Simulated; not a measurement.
GaS (P6₃/mmc, No. 194), treated with PBE (plane waves, PAW).

Run with plane-wave cutoff 500 eV, 12×12×2 k mesh (along the axes of the cell as run), gaussian smearing 0.02 eV, scalar-relativistic PAW data made under PBE.

Computed at the level's own relaxed cell.

**Question.** What does this level give for the equilibrium volume per atom, equilibrium lattice constant a, lattice parameter c and band gap?

**Answer.** 
equilibrium volume per atom: 25.36 Å³/atom
equilibrium lattice constant a: 3.630 Å
lattice parameter c: 17.780 Å
band gap: 2.03 eV (on the SCF k mesh)

Measured, for comparison: band gap 2.5 eV (temperature not stated, no zero-point or thermal correction, compiled measured gap; kind and temperature not stated; as tabulated in Kothakonda et al. (2022), arXiv:2208.02841).

Note: the volume lies 18 % above that of the published cell; the cell has widely spaced layers and the level no dispersion term, so their spacing and the moduli can rest on weak binding.

Spin–orbit coupling is not included.
